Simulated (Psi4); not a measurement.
# ClF (chlorine monofluoride): r2SCAN/cc-pVTZ

What is the energy change on altering one bond length of ClF (chlorine monofluoride) at r2SCAN/cc-pVTZ? 

The calculation is run with Psi4 1.11.

2 further runs of the same task are left out: 1 that didn't finish, 1 set aside as unsound or not needed.

**The experiment to reproduce.**

From NIST CCCBDB, for the gas: dipole moment 0.88 D.

The runs below are set against these values where they give the same quantity.

### 1 Starting point

The species is ClF (2 atoms), meant as a singlet with charge 0. SMILES: `FCl`. The shape is that of a PBE0-D4/def2-TZVP optimisation.

Bond lengths: F1–Cl2 1.620 Å.

### 2 Energy and gradient at r2SCAN/cc-pVTZ

clf.py reads:

```python
import psi4

psi4.set_memory('1600 MB')
psi4.set_num_threads(1)
psi4.core.set_output_file('run.log', False)

geom = psi4.geometry("""
0 1
F      0.000000     0.000000     0.031290
Cl     0.000000     0.000000     1.650960
units angstrom
symmetry c1
no_reorient
no_com
""")

psi4.set_options({
    'basis': 'cc-pVTZ',
    'puream': True,
    'e_convergence': 1e-09,
    'd_convergence': 1e-08,
    'scf_type': 'pk',
    'dft_radial_points': 99,
    'dft_spherical_points': 590,
})

e_tot, wfn = psi4.gradient("r2scan", return_wfn=True)
psi4.oeprop(wfn, "QUADRUPOLE", "MAYER_INDICES", "DIPOLE")
print('gradient / Eh bohr^-1')
print(e_tot.np.round(6))
print(f'energy = {wfn.energy():.10f} Eh')
```

On the command line:

```
$ python clf.py
```

run.log:

```text
[...]
  Running in c1 symmetry.
[...]
  Nuclear repulsion =   49.988030421326570
[...]
  Multiplicity = 1
[...]
  Nalpha       = 13
  Nbeta        = 13
[...]
    Number of basis functions: 64
[...]
   @RKS iter   1:  -559.91993180224972   -8.80428e-02   4.40576e-03 DIIS/ADIIS
[...]
   @RKS iter   9:  -559.94097330386364   -1.70530e-12   3.58097e-09 DIIS
[...]
    Orbital Energies [Eh]
    ---------------------
    Doubly Occupied:
       1A   -101.300315     2A    -24.545097     3A     -9.447848
       4A     -7.200378     5A     -7.180801     6A     -7.180801
       7A     -1.207887     8A     -0.795072     9A     -0.513245
      10A     -0.448584    11A     -0.448584    12A     -0.296665
      13A     -0.296665
[...]
  @RKS Final Energy:  -559.94097330386364
   => Energetics <=
    Nuclear Repulsion Energy =             49.9880304213265703
    One-Electron Energy =                -873.5948873949728295
    Two-Electron Energy =                 302.2468807897313923
    DFT Exchange-Correlation Energy =     -38.5809971199488615
    Empirical Dispersion Energy =           0.0000000000000000
    VV10 Nonlocal Energy =                  0.0000000000000000
    Total Energy =                       -559.9409733038636432
[...]
  -Total Gradient:
     Atom            X                  Y                   Z
    ------   -----------------  -----------------  -----------------
       1        0.000000000000     0.000000000000     0.013446961165
       2       -0.000000000000    -0.000000000001    -0.012372523306
[...]
 Multipole Moments:
 ------------------------------------------------------------------------------------
     Multipole            Electronic (a.u.)      Nuclear  (a.u.)        Total (a.u.)
 ------------------------------------------------------------------------------------
 L = 1.  Multiply by 2.5417464519 to convert [e a0] to [Debye]
 Dipole X            :          0.0000000            0.0000000            0.0000000
 Dipole Y            :         -0.0000000            0.0000000           -0.0000000
 Dipole Z            :        -53.2602466           53.5698239            0.3095773
 Magnitude           :                                                    0.3095773
 L = 2.  Multiply by 1.3450342976 to convert [e a0^2] to [Debye ang]
 Quadrupole XX       :        -12.8666498            0.0000000          -12.8666498
 Quadrupole XY       :          0.0000000            0.0000000            0.0000000
[...]
```

Standard output:

```text
gradient / Eh bohr^-1
[[ 0.        0.        0.013447]
 [-0.       -0.       -0.012373]]
energy = -559.9409733039 Eh
```

Run time: 18 s. Hardware: 1 thread of AMD EPYC 7R43 (Zen 3), shared host; peak memory 0.91 GiB.

### 3 The distorted shape: the energy at r2SCAN/cc-pVTZ

input.in reads:

```
memory 1600 MB

molecule molecule1 {
  0 1
  F
  Cl 1 2.1056
  symmetry c1
}

set basis cc-pVTZ
set puream true
set e_convergence 1e-09
set d_convergence 1e-08
set scf_type pk
set dft_radial_points 99
set dft_spherical_points 590

energy_value, wavefunction = energy('r2scan', return_wfn=True)
oeprop(wavefunction, 'MULLIKEN_CHARGES', 'MAYER_INDICES', 'DIPOLE')
```

On the command line:

```
$ psi4 input.in input.out -n 1
```

input.out:

```text
[...]
  Running in c1 symmetry.
[...]
  Nuclear repulsion =   38.451801497202702
[...]
  Multiplicity = 1
[...]
  Nalpha       = 13
  Nbeta        = 13
[...]
    Number of basis functions: 64
[...]
   @RKS iter   1:  -559.82426037198093   -2.89911e-01   6.27397e-03 DIIS/ADIIS
[...]
   @RKS iter  11:  -559.88837839712915   -3.86535e-12   3.88098e-10 DIIS
[...]
    Orbital Energies [Eh]
    ---------------------
    Doubly Occupied:
       1A   -101.324284     2A    -24.535656     3A     -9.469080
       4A     -7.222347     5A     -7.202244     6A     -7.202244
       7A     -1.119725     8A     -0.818107     9A     -0.453150
      10A     -0.387770    11A     -0.387770    12A     -0.335595
      13A     -0.335595
[...]
  @RKS Final Energy:  -559.88837839712915
   => Energetics <=
    Nuclear Repulsion Energy =             38.4518014972027018
    One-Electron Energy =                -850.6417245375857874
    Two-Electron Energy =                 290.7357180669986292
    DFT Exchange-Correlation Energy =     -38.4341734237446531
    Empirical Dispersion Energy =           0.0000000000000000
    VV10 Nonlocal Energy =                  0.0000000000000000
    Total Energy =                       -559.8883783971291450
[...]
 Multipole Moments:
 ------------------------------------------------------------------------------------
     Multipole            Electronic (a.u.)      Nuclear  (a.u.)        Total (a.u.)
 ------------------------------------------------------------------------------------
 L = 1.  Multiply by 2.5417464519 to convert [e a0] to [Debye]
 Dipole X            :         -0.0000000            0.0000000           -0.0000000
 Dipole Y            :         -0.0000000            0.0000000           -0.0000000
 Dipole Z            :          0.0297207            0.6085072            0.6382279
 Magnitude           :                                                    0.6382279
[...]
  Mulliken Charges: (a.u.)
   Center  Symbol    Alpha    Beta     Spin     Total
       1     F     4.59661  4.59661  0.00000 -0.19321
       2    CL     8.40339  8.40339  0.00000  0.19321
   Total alpha = 13.00000, Total beta = 13.00000, Total charge =  0.00000
  Mayer Bond Indices:
[...]
```

Wall time 14 s (1 thread of AMD EPYC 7R43 (Zen 3), shared host); peak memory 0.89 GiB.

### 4 Summary of results

Level: r2SCAN/cc-pVTZ.

| quantity | value |
| --- | --- |
| first shape: total energy | -559.94097 Eh |
| first shape: dipole moment | 0.79 D |
| first shape: HOMO energy | -8.07 eV |
| first shape: LUMO energy | -3.97 eV |
| first shape: HOMO–LUMO gap | 4.10 eV |
| first shape: largest force on an atom | 0.691 eV/Å |
| distorted shape: total energy | -559.88838 Eh |
| distorted shape: dipole moment | 1.62 D |
| distorted shape: HOMO energy | -9.13 eV |
| distorted shape: LUMO energy | -7.83 eV |
| distorted shape: HOMO–LUMO gap | 1.30 eV |
| energy change with the F1–Cl2 bond stretched from 1.620 to 2.106 Å | 1.431 eV |

What this shows: With the F1–Cl2 bond stretched from 1.620 to 2.106 Å the energy rises by 1.43 eV (33 kcal/mol). The first shape isn't relaxed at this level, so the change isn't measured from a minimum. The largest force (first shape) is 0.69 eV/Å: the shape isn't a stationary point for this species at this level. The measured dipole moment is 0.88 D (NIST CCCBDB); the computed value is 0.09 D (11 %) too low.
